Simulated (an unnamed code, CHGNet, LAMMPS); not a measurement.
Rock-salt BaO, equilibrium lattice constant a

Reference value: 5.54 Å (measured, 300 K, no zero-point or thermal correction; as tabulated in Santana et al. (2016), arXiv:1608.06321).

```
level (code)                                value (Å)  difference (%)
------------------------------------------  ---------  --------------
ionic model bush1994 (shell model, LAMMPS)      5.495           -0.81
CHGNet 0.3.0                                    5.622           +1.48
LDA (unnamed code)                                    5.434           -1.91
PBE (unnamed code)                                    5.574           +0.61
PBEsol (unnamed code)                                 5.490           -0.90
PBE-D3(BJ) (unnamed code)                             5.529           -0.20
B3LYP (VWN-RPA form) (unnamed code)                   5.600           +1.08
PBE0 (unnamed code)                                   5.531           -0.16
Hartree–Fock (unnamed code)                           5.636           +1.73
```

The reference is not for a static lattice or low temperature, so close values are not ranked against it. Off by more than 1.25 %, or 1.75 % on the side where a correction would as a rule narrow the miss (bounds picked here): LDA (-1.91 %), Hartree–Fock (+1.73 %), CHGNet 0.3.0 (+1.48 %).

The measured value isn't corrected to a static lattice, so vibrations enter the comparison. A static lattice is as a rule a little smaller than the measured one.  Cutoffs and k meshes differ between the levels. The unnamed code's density-functional and Hartree–Fock values are scalar-relativistic unless marked +SOC, with PAW data made under PBE.

Empirical potentials (ionic model bush1994) are fitted to chosen data: where that held the value shown, agreement is built in, and what lay outside the fit can be far off. Machine-learned potentials (CHGNet 0.3.0) are trained on DFT data: a solid inside that data is no test of them.

Differences are worked out from the printed values.

The unnamed code is a program for electronic structure.
